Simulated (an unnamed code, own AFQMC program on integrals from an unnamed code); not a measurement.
**N2H2 (singlet): AFQMC on the coupled-cluster ladder at scale of all distances = 1.119, cc-pVDZ**

Aim: compute N2H2 (singlet) with auxiliary-field quantum Monte Carlo on the same integrals as coupled cluster, and set the energies side by side.

Method: cc-pVDZ, frozen cores; program: unnamed code, Gaussian basis, and an in-house AFQMC program on its integrals; all values are calculated.

The runs, in order: PBE (unrestricted); r2SCAN (unrestricted); PBE0 (unrestricted); B3LYP (unrestricted); wB97M-V (unrestricted); B2PLYP (unrestricted); CCSD(T) on RHF; CCSDT(Q) on RHF; Phaseless AFQMC, CISD trial on RHF; Phaseless AFQMC, single-determinant trial on RHF; Free-projection AFQMC, CID trial on RHF; UHF; CCSD(T) on UHF; CCSDT(Q) on UHF; Phaseless AFQMC, single-determinant trial on UHF; Free-projection AFQMC, CID trial on UHF.

15 further runs of the same task are left out: 3 for a known fault of the program, 12 that didn't finish.

**1. The geometry**

The geometry derives from a PBE0/def2-TZVP stationary point (not a proven minimum). All distances are scaled together.

4 atoms, charge 0, spin multiplicity 1.

Atoms are counted from 1 here; the program's logs count them from 0.

Bond lengths: N1–N2 1.347 Å, N1–H3 1.168 Å, N1–H4 1.168 Å. Angles: N2–N1–H3 124.0°, N2–N1–H4 124.0°, H3–N1–H4 112.0°.

**2. PBE (unrestricted)**

Input file in.yaml:

```yaml
crystal:
  periodic: [false, false, false]
  atoms:
    - {symbol: N, position_ang: [0.000000, 0.000000, 0.584354]}
    - {symbol: N, position_ang: [0.000000, 0.000000, -0.762437]}
    - {symbol: H, position_ang: [0.000000, 0.968061, 1.237355]}
    - {symbol: H, position_ang: [0.000000, -0.968061, 1.237355]}
basis:
  gaussian: {orbitals: cc-pVDZ}
magnetization: {spin_polarized: true, initial_magnetization: 0}
hamiltonian: {xc: {name: PBE}}
output: {orbitals: {seedname: orbitals}}
```

Run with:

```console
$ dft run in.yaml --threads 1 --pin off --events-out ev --progress --plain --max-ram 1382MiB
```

Standard output:

```text
Functional definition: PBE
  name "PBE"
  cite "Perdew, Burke & Ernzerhof, Phys. Rev. Lett. 77, 3865 (1996) doi:10.1103/PhysRevLett.77.3865"
  parent pbe
  parameter kappa = 0.804
  parameter beta = 0.06672455060314922
  exchange = pbe_x(kappa = kappa, mu = beta*pi^2/3)
  correlation = pbe_c(beta = beta)
512 factors; their error is unknown
mean field evaluation 1: about -3002.8043 eV, gradient 2.4e1 eV
mean field evaluation 2: about -2989.9301 eV, gradient 5.3e1 eV
mean field evaluation 4: about -3005.6328 eV, gradient 2.8e0 eV
mean field evaluation 8: about -3005.6502 eV, gradient 1.2e-2 eV
mean field evaluation 16: about -3005.6576 eV, gradient 7.5e-1 eV
mean field evaluation 32: about -3004.3391 eV, gradient 9.0e0 eV
mean field -3005.66026059 eV, -110.4559772671 hartree, gradient 2.2e-5 eV, S^2 0.168290; 8 other end points of the search recorded, 0 dependent functions left out
reference -3005.66027716 eV, -110.4559778758 hartree; 8, 8 occupied and 30, 30 virtual orbitals, 512 factors
Total energy: -3005.66027716 eV, -110.4559778758 hartree
```

It took 1.2 s on 1 thread of AMD EPYC 9R14 (Zen 4), shared host.

From the report: ⟨S²⟩ of the determinant 0.168 (pure singlet: 0.00).

**3. r2SCAN (unrestricted)**

Changes to in.yaml since step 2:

```diff
@@ -10,3 +10,2 @@
 magnetization: {spin_polarized: true, initial_magnetization: 0}
-hamiltonian: {xc: {name: PBE}}
-output: {orbitals: {seedname: orbitals}}
+hamiltonian: {xc: {name: r2SCAN}}
```

Launched as before.

Standard output:

```text
Functional definition: r2SCAN
  name "r2SCAN"
  cite "Furness, Kaplan, Ning, Perdew & Sun, J. Phys. Chem. Lett. 11, 8208 (2020) doi:10.1021/acs.jpclett.0c02405"
  cite "Furness, Kaplan, Ning, Perdew & Sun, J. Phys. Chem. Lett. 11, 9248 (2020) doi:10.1021/acs.jpclett.0c03077"
  parent r2scan
  parameter k0 = 0.174
  parameter k1 = 0.065
  parameter a1 = 4.9479
  exchange = r2scan_x(k0 = k0, k1 = k1, a1 = a1)
  correlation = r2scan_c
512 factors; their error is unknown
mean field evaluation 1: about -3004.9187 eV, gradient 2.1e1 eV
mean field evaluation 2: about -2998.3471 eV, gradient 4.0e1 eV
mean field evaluation 4: about -3007.2145 eV, gradient 1.9e0 eV
mean field evaluation 8: about -3007.2158 eV, gradient 6.6e-3 eV
mean field evaluation 16: about -3007.2558 eV, gradient 8.3e-1 eV
mean field evaluation 32: about -3007.2158 eV, gradient 6.8e-5 eV
mean field -3007.28381525 eV, -110.5156418004 hartree, gradient 5.9e-6 eV, S^2 0.389858; 6 other end points of the search recorded, 0 dependent functions left out
reference -3007.28382135 eV, -110.5156420246 hartree; 8, 8 occupied and 30, 30 virtual orbitals, 512 factors
Total energy: -3007.28382135 eV, -110.5156420246 hartree
```

Run time: 2.5 s. Hardware: 1 thread of AMD EPYC 9R14 (Zen 4), shared host.

From the report: ⟨S²⟩ of the determinant 0.390 (pure singlet: 0.00).

**4. PBE0 (unrestricted)**

Changes to in.yaml since step 3:

```diff
@@ -10,2 +10,3 @@
 magnetization: {spin_polarized: true, initial_magnetization: 0}
-hamiltonian: {xc: {name: r2SCAN}}
+hamiltonian: {xc: {name: PBE0}}
+output: {orbitals: {seedname: orbitals}}
```

The command is unchanged.

Standard output, cut to the lines that bear on the results:

```text
Functional definition: PBE0
  name "PBE0"
  cite "Adamo & Barone, J. Chem. Phys. 110, 6158 (1999) doi:10.1063/1.478522"
  cite "Perdew, Burke & Ernzerhof, Phys. Rev. Lett. 77, 3865 (1996) doi:10.1103/PhysRevLett.77.3865"
  parent pbe
[...]
363 factors; integrals over basis functions are off by at most 1.9e-3 eV
[...]
mean field -3005.42597329 eV, -110.4473673674 hartree, gradient 2.4e-5 eV, S^2 0.361446; 4 other end points of the search recorded, 0 dependent functions left out
reference -3005.42598690 eV, -110.4473678676 hartree; 8, 8 occupied and 30, 30 virtual orbitals, 363 factors
Total energy: -3005.42598690 eV, -110.4473678676 hartree
```

Run time: 0.96 s. Hardware: 1 thread of AMD EPYC 9R14 (Zen 4), shared host.

From the report: ⟨S²⟩ of the determinant 0.361 (pure singlet: 0.00).

**5. B3LYP (unrestricted)**

Changes to in.yaml since step 4:

```diff
@@ -10,3 +10,2 @@
 magnetization: {spin_polarized: true, initial_magnetization: 0}
-hamiltonian: {xc: {name: PBE0}}
-output: {orbitals: {seedname: orbitals}}
+hamiltonian: {xc: {name: B3LYP}}
```

Same command.

Standard output, cut to the lines that bear on the results:

```text
Functional definition: B3LYP
  name "B3LYP"
  cite "Stephens, Devlin, Chabalowski & Frisch, J. Phys. Chem. 98, 11623 (1994) doi:10.1021/j100096a001"
  cite "Becke, Phys. Rev. A 38, 3098 (1988) doi:10.1103/PhysRevA.38.3098"
  cite "Lee, Yang & Parr, Phys. Rev. B 37, 785 (1988) doi:10.1103/PhysRevB.37.785"
  cite "Vosko, Wilk & Nusair, Can. J. Phys. 58, 1200 (1980) doi:10.1139/p80-159"
[...]
363 factors; integrals over basis functions are off by at most 1.9e-3 eV
[...]
mean field -3008.94942708 eV, -110.5768519061 hartree, gradient 1.4e-5 eV, S^2 0.256727; 4 other end points of the search recorded, 0 dependent functions left out
reference -3008.94956049 eV, -110.5768568089 hartree; 8, 8 occupied and 30, 30 virtual orbitals, 363 factors
Total energy: -3008.94956049 eV, -110.5768568089 hartree
```

It took 0.96 s on 1 thread of AMD EPYC 9R14 (Zen 4), shared host.

From the report: ⟨S²⟩ of the determinant 0.257 (pure singlet: 0.00).

**6. wB97M-V (unrestricted)**

Changes to in.yaml since step 5:

```diff
@@ -10,2 +10,3 @@
 magnetization: {spin_polarized: true, initial_magnetization: 0}
-hamiltonian: {xc: {name: B3LYP}}
+hamiltonian: {xc: {name: wB97M-V}}
+output: {orbitals: {seedname: orbitals}}
```

The command is unchanged.

Standard output, cut to the lines that bear on the results:

```text
Functional definition: wB97M-V
  name "wB97M-V"
  cite "Mardirossian & Head-Gordon, J. Chem. Phys. 144, 214110 (2016) doi:10.1063/1.4952647"
  cite "Becke, J. Chem. Phys. 107, 8554 (1997) doi:10.1063/1.475007"
  cite "Vydrov & Van Voorhis, J. Chem. Phys. 133, 244103 (2010) doi:10.1063/1.3521275"
  # Of w^i u^j: cxij and so on, Table III.
[...]
  gx(w, u) = 1 - cx + cx01*u + cx10*w
  gss(w, u) = css00 + css04*u^4 + css10*w + css20*w^2 + css43*w^4*u^3
  gos(w, u) = cos00 + cos10*w + (cos20 + cos21*u)*w^2 + (cos60 + cos61*u)*w^6
[...]
      + integral(e_c_pw_mod_opposite_spin*gos(b97_w_opposite, b97_u_opposite)) + vv10(b, c)
363 factors; integrals over basis functions are off by at most 1.9e-3 eV
100 factors; integrals over basis functions are off by at most 8.7e-6 eV
[...]
mean field -3007.74773302 eV, -110.5326904637 hartree, gradient 4.9e-6 eV, S^2 0.000000; 1 other end points of the search recorded, 0 dependent functions left out
reference -3007.74775569 eV, -110.5326912969 hartree; 8, 8 occupied and 30, 30 virtual orbitals, 363 factors
Total energy: -3007.74775569 eV, -110.5326912969 hartree
```

Wall time 1.9 s (1 thread of AMD EPYC 9R14 (Zen 4), shared host).

From the report: ⟨S²⟩ of the determinant 0.000 (pure singlet: 0.00).

**7. B2PLYP (unrestricted)**

Changes to in.yaml since step 6:

```diff
@@ -10,3 +10,3 @@
 magnetization: {spin_polarized: true, initial_magnetization: 0}
-hamiltonian: {xc: {name: wB97M-V}}
-output: {orbitals: {seedname: orbitals}}
+hamiltonian: {xc: {name: B2PLYP}}
+correlation: {electrons: outside_noble_gas}
```

The command is unchanged.

Standard output, cut to the lines that bear on the results:

```text
Functional definition: B2PLYP
  name "B2PLYP"
  cite "Grimme, J. Chem. Phys. 124, 034108 (2006) doi:10.1063/1.2148954"
  cite "Becke, Phys. Rev. A 38, 3098 (1988) doi:10.1103/PhysRevA.38.3098"
  cite "Lee, Yang & Parr, Phys. Rev. B 37, 785 (1988) doi:10.1103/PhysRevB.37.785"
[...]
363 factors; integrals over basis functions are off by at most 1.9e-3 eV
[...]
mean field -3002.95721462 eV, -110.3566421597 hartree, gradient 1.2e-6 eV, S^2 0.497461; 6 other end points of the search recorded, 0 dependent functions left out
2 core orbitals not correlated: weight in the atoms' cores, before any rotation towards them, 1.000 or more for the frozen orbitals, at most 0.000 for the correlated occupied ones
reference -3002.95730537 eV, -110.3566454947 hartree; 6, 6 occupied and 30, 30 virtual orbitals, 363 factors
second order -10.86785074 eV of doubles, -0.00000000 eV of singles
Total energy: -3005.89162507 eV, -110.4644797547 hartree
```

Wall time 1.2 s (1 thread of AMD EPYC 9R14 (Zen 4), shared host).

From the report: ⟨S²⟩ of the determinant 0.497 (pure singlet: 0.00).

**8. CCSD(T) on RHF**

Changes to in.yaml since step 7:

```diff
@@ -9,4 +9,3 @@
   gaussian: {orbitals: cc-pVDZ}
-magnetization: {spin_polarized: true, initial_magnetization: 0}
-hamiltonian: {xc: {name: B2PLYP}}
-correlation: {electrons: outside_noble_gas}
+magnetization: {spin_polarized: false}
+correlation: {method: ccsd_t, electrons: outside_noble_gas, hamiltonian_folder: ham}
```

Launched as before.

Standard output, cut to the lines that bear on the results:

```text
Functional definition: HF
  name "HF"
  cite "Fock, Z. Phys. 61, 126 (1930) doi:10.1007/BF01340294"
  parent pbe
[...]
363 factors; integrals over basis functions are off by at most 1.9e-3 eV
[...]
mean field -2991.19095145 eV, -109.9242399636 hartree, gradient 1.3e-6 eV, S^2 0.000000; 0 other end points of the search recorded, 0 dependent functions left out; unrestricted orbitals would lower it
2 core orbitals not correlated: weight in the atoms' cores, before any rotation towards them, 1.000 or more for the frozen orbitals, at most 0.000 for the correlated occupied ones
reference -2991.19095145 eV, -109.9242399636 hartree; 6, 6 occupied and 30, 30 virtual orbitals, 363 factors
second order -8.96296449 eV of doubles, -0.00000000 eV of singles
cycle   1  -9.10248442 eV  change   -1.4e-1 eV  update   1.1e-1
[...]
cycle  12  -9.64323929 eV  change   -6.3e-7 eV  update   2.8e-6
perturbative correction -0.38960141 eV, -0.0143175878 hartree
Total energy: -3001.22379215 eV, -110.2929400589 hartree
```

Wall time 0.3 s (1 thread of AMD EPYC 9R14 (Zen 4), shared host).

From the report: correlation -10.0328 eV; T1 0.034; largest double amplitude 0.11.

This run also writes the integrals to the folder ham.

**9. CCSDT(Q) on RHF**

Changes to in.yaml since step 8:

```diff
@@ -10,2 +10,2 @@
 magnetization: {spin_polarized: false}
-correlation: {method: ccsd_t, electrons: outside_noble_gas, hamiltonian_folder: ham}
+correlation: {method: ccsdt_q, electrons: outside_noble_gas}
```

Same command.

Standard output:

```text
Functional definition: HF
  name "HF"
  cite "Fock, Z. Phys. 61, 126 (1930) doi:10.1007/BF01340294"
  parent pbe
  exchange = exact_x
  correlation = 0
703 factors; integrals over basis functions are off by at most 1.7e-7 eV
mean field evaluation 1: about -2989.4368 eV, gradient 2.3e1 eV
mean field evaluation 2: about -2989.4391 eV, gradient 2.3e1 eV
mean field evaluation 4: about -2991.0839 eV, gradient 3.2e0 eV
mean field evaluation 8: about -2991.1906 eV, gradient 2.5e-1 eV
mean field evaluation 16: about -2991.1623 eV, gradient 1.7e0 eV
mean field evaluation 32: about -2987.3541 eV, gradient 2.8e0 eV
mean field -2991.19098323 eV, -109.9242411315 hartree, gradient 1.3e-6 eV, S^2 0.000000; 0 other end points of the search recorded, 0 dependent functions left out; unrestricted orbitals would lower it
2 core orbitals not correlated: weight in the atoms' cores, before any rotation towards them, 1.000 or more for the frozen orbitals, at most 0.000 for the correlated occupied ones
reference -2991.19098323 eV, -109.9242411315 hartree; 6, 6 occupied and 30, 30 virtual orbitals, 703 factors
second order -8.96298324 eV of doubles, -0.00000000 eV of singles
cycle   1  -9.10247657 eV  change   -1.4e-1 eV  update   1.2e-1
cycle   2  -9.66923830 eV  change   -5.7e-1 eV  update   6.0e-2
cycle   3  -10.09503150 eV  change   -4.3e-1 eV  update   3.8e-2
cycle   4  -10.05713700 eV  change    3.8e-2 eV  update   1.5e-2
cycle   5  -10.03609663 eV  change    2.1e-2 eV  update   8.5e-3
cycle   6  -10.05145931 eV  change   -1.5e-2 eV  update   3.0e-3
cycle   7  -10.05244639 eV  change   -9.9e-4 eV  update   1.5e-3
cycle   8  -10.05045604 eV  change    2.0e-3 eV  update   8.3e-4
cycle   9  -10.05060492 eV  change   -1.5e-4 eV  update   5.0e-4
cycle  10  -10.05106976 eV  change   -4.6e-4 eV  update   2.6e-4
cycle  11  -10.05086281 eV  change    2.1e-4 eV  update   1.6e-4
cycle  12  -10.05108505 eV  change   -2.2e-4 eV  update   1.0e-4
cycle  13  -10.05110840 eV  change   -2.3e-5 eV  update   5.6e-5
cycle  14  -10.05110185 eV  change    6.5e-6 eV  update   2.7e-5
cycle  15  -10.05113638 eV  change   -3.5e-5 eV  update   1.1e-5
cycle  16  -10.05113795 eV  change   -1.6e-6 eV  update   5.7e-6
cycle  17  -10.05113710 eV  change    8.5e-7 eV  update   2.3e-6
cycle  18  -10.05113646 eV  change    6.4e-7 eV  update   9.6e-7
cycle  19  -10.05113593 eV  change    5.3e-7 eV  update   4.8e-7
perturbative correction -0.04389233 eV, -0.0016130134 hartree
Total energy: -3001.28601148 eV, -110.2952265773 hartree
```

Wall time 3 s (1 thread of AMD EPYC 9R14 (Zen 4), shared host).

From the report: correlation -10.0950 eV; T1 0.035; largest double amplitude 0.14.

**10. Phaseless AFQMC, CISD trial on RHF**

It reads the integrals that the CCSD(T) run on this determinant wrote.

Run with:

```console
$ afqmc ham --method phaseless --trial cisd --walkers 60 --populations 1 --least-time 40 --time-step 0.005 --steps-per-block 50 --equilibration-blocks 28 --max-blocks 300 --target-error 0.00042 --factor-cut 1e-05 --seed 4511 --release-times 0.24,0.51,0.99,1.62,2.4 --release-step 0.03 --release-every 4 --taylor-order 6
```

Standard output:

```text
orbitals 36  electrons 6 6  factors 273 of 363
reference energy -109.92423996 Eh
CCSD correlation -0.35438261 Eh in 12 cycles, weight of the determinant in the CISD state 0.8509
energy of the start -110.278623 Eh
 block  time / (1/Eh)  mean weight  energy / Eh
     1     0.250  1.0004  -110.273322
     2     0.500  1.0001  -110.275973
     3     0.750  1.0011  -110.289073
     4     1.000  0.9992  -110.287710
     5     1.250  1.0012  -110.283981
     6     1.500  0.9987  -110.292755
     7     1.750  1.0000  -110.297595
     8     2.000  1.0017  -110.283516
     9     2.250  1.0007  -110.286536
    10     2.500  0.9951  -110.291459
    17     4.250  1.0044  -110.303721
    25     6.250  0.9997  -110.277462
    33     8.250  0.9991  -110.296163
    41    10.250  1.0003  -110.287853
    49    12.250  0.9992  -110.290881
    57    14.250  1.0010  -110.302086
    65    16.250  1.0005  -110.302811
    73    18.250  0.9997  -110.300483
    81    20.250  1.0007  -110.308911
    89    22.250  0.9982  -110.289514
    97    24.250  0.9986  -110.309679
   105    26.250  0.9998  -110.299883
   113    28.250  0.9971  -110.298196
   121    30.250  0.9990  -110.301661
   129    32.250  1.0015  -110.296372
   137    34.250  1.0003  -110.288355
   145    36.250  0.9994  -110.282059
   153    38.250  1.0031  -110.295849
   161    40.250  1.0017  -110.286089
   169    42.250  1.0001  -110.299429
   177    44.250  0.9981  -110.293720
   185    46.250  1.0004  -110.295597
   193    48.250  1.0009  -110.297956
   201    50.250  1.0012  -110.295878
   209    52.250  1.0017  -110.298124
   217    54.250  0.9992  -110.304826
   225    56.250  1.0007  -110.294746
   233    58.250  0.9994  -110.279158
   241    60.250  1.0041  -110.280687
   249    62.250  0.9977  -110.290557
   257    64.250  0.9982  -110.320875
   265    66.250  0.9977  -110.287501
   273    68.250  0.9989  -110.288764
   281    70.250  1.0023  -110.291508
   289    72.250  0.9990  -110.304028
   297    74.250  1.0031  -110.283232
   305    76.250  0.9993  -110.285128
   313    78.250  0.9970  -110.294141
   321    80.250  1.0003  -110.284854
blocks merged  error / Eh  count
     1  0.000612  300
     2  0.000750  150
     4  0.000925  75
     8  0.001052  37
    16  0.001135  18
    32  0.000679  9
released: time / (1/Eh)  energy / Eh  error  mean overlap
  0.24  -110.294030  0.001120  1.0097
  0.51  -110.294196  0.000852  1.0148
  0.99  -110.293782  0.000806  1.0348
  1.62  -110.294208  0.001197  1.0562
  2.40  -110.294833  0.001550  1.0267
energy -110.294606 +/- 0.001135 Eh
```

Energy -3001.2691 ± 0.0309 eV. Caveats: constraint bias not in the error; error above the target.

**11. Phaseless AFQMC, single-determinant trial on RHF**

It reads the integrals that the CCSD(T) run on this determinant wrote.

Run with:

```console
$ afqmc ham --method phaseless --trial hf --walkers 120 --populations 1 --least-time 40 --time-step 0.005 --steps-per-block 20 --equilibration-blocks 112 --max-blocks 600 --target-error 0.00126 --factor-cut 1e-05 --seed 5339 --taylor-order 6
```

Standard output:

```text
orbitals 36  electrons 6 6  factors 273 of 363
reference energy -109.92423996 Eh
CCSD correlation -0.35438261 Eh in 12 cycles, weight of the determinant in the CISD state 0.8509
energy of the start -109.924240 Eh
 block  time / (1/Eh)  mean weight  energy / Eh
     1     0.100  0.9993  -110.014833
     2     0.200  1.0008  -110.090557
     3     0.300  1.0029  -110.140737
     4     0.400  1.0039  -110.189963
     5     0.500  1.0021  -110.208592
     6     0.600  1.0007  -110.219704
     7     0.700  0.9999  -110.227109
     8     0.800  0.9998  -110.238063
     9     0.900  1.0009  -110.255573
    10     1.000  1.0006  -110.267071
    18     1.800  0.9989  -110.260365
    35     3.500  1.0015  -110.269090
    52     5.200  1.0015  -110.275759
    69     6.900  0.9995  -110.276561
    86     8.600  0.9992  -110.313509
   103    10.300  1.0009  -110.290952
   120    12.000  1.0025  -110.306170
   137    13.700  0.9992  -110.310146
   154    15.400  1.0008  -110.318593
   171    17.100  1.0011  -110.303712
   188    18.800  1.0022  -110.302613
   205    20.500  1.0000  -110.255965
   222    22.200  0.9986  -110.297205
   239    23.900  1.0010  -110.392021
   256    25.600  1.0019  -110.286832
   273    27.300  0.9983  -110.251901
   290    29.000  0.9995  -110.326885
   307    30.700  0.9991  -110.333199
   324    32.400  0.9994  -110.271518
   341    34.100  1.0041  -110.264739
   358    35.800  1.0002  -110.312809
   375    37.500  0.9986  -110.333578
   392    39.200  1.0033  -110.293153
   409    40.900  1.0001  -110.288981
   426    42.600  0.9986  -110.289171
   443    44.300  1.0048  -110.296742
   460    46.000  1.0028  -110.359623
   477    47.700  1.0005  -110.311151
   494    49.400  1.0023  -110.375797
   511    51.100  1.0007  -110.249529
   528    52.800  0.9984  -110.309755
   545    54.500  1.0000  -110.302074
   562    56.200  0.9979  -110.265193
   579    57.900  1.0024  -110.375209
   596    59.600  1.0005  -110.311363
   613    61.300  0.9979  -110.331375
   630    63.000  0.9998  -110.272783
   647    64.700  1.0003  -110.300151
   664    66.400  0.9973  -110.265966
   681    68.100  1.0014  -110.337928
   698    69.800  0.9998  -110.321112
blocks merged  error / Eh  count
     1  0.001314  600
     2  0.001713  300
     4  0.002085  150
     8  0.002515  75
    16  0.002740  37
    32  0.002920  18
    64  0.002999  9
energy -110.301193 +/- 0.002920 Eh
```

Energy -3001.4484 ± 0.0795 eV. Caveats: constraint bias not in the error; error above the target.

**12. Free-projection AFQMC, CID trial on RHF (settings varied)**

It reads the integrals that the CCSD(T) run on this determinant wrote.

Run with:

```console
$ afqmc ham --method free --trial cid --walkers 20 --time-step 0.05 --max-blocks 30 --target-error 0.00084 --factor-cut 1e-05 --seed 2603 --times 0,2,5,8,12 --taylor-order 6
```

Standard output:

```text
orbitals 36  electrons 6 6  factors 273 of 363
reference energy -109.92423996 Eh
CCSD correlation -0.35438261 Eh in 12 cycles, weight of the determinant in the CISD state 0.8509
repeat  energy at the last time / Eh  error
    10  -110.207875  0.051185
    20  -110.212996  0.061100
    30  -110.264452  0.059320
time / (1/Eh)  energy / Eh  error  mean overlap
  0.00  -110.274783  0.001188  1.1454
  2.00  -110.296236  0.002869  0.9820
  5.00  -110.299909  0.007936  0.9021
  8.00  -110.267230  0.029087  0.7625
 12.00  -110.264452  0.059320  0.2178
energy -110.264452 +/- 0.059320 Eh
```

Energy -3000.4486 ± 1.6142 eV. The run doesn't count as converged. Caveats: remainder of the start not in the error; phase noise grows fast; error above the target.

(Continued in part 2 of 2.)
